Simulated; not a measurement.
Problem. TiCo (CsCl type, space group No. 221) is relaxed with r²SCAN (plane waves, PAW). What lattice parameters of the conventional cell result?

Solution. a = 2.989 Å.

These are the values of the symmetrised cell.

Measured, for comparison: a (Å) 2.995 [room temperature; as given in arXiv:1910.09660] against 2.989. The calculation is for a static lattice.

Space group Pm-3m (CsCl type). Symmetry was held in the r²SCAN relaxation, as lowered by the spin order. The final state is ferrimagnetic, chosen from 4 collinear starts compared on coarse meshes (ties went to the first, and starts can fall back to one state), not a proven ground state. Other orbital occupations within this spin state were not tried.

Potentials: the later of the program's two PAW sets.
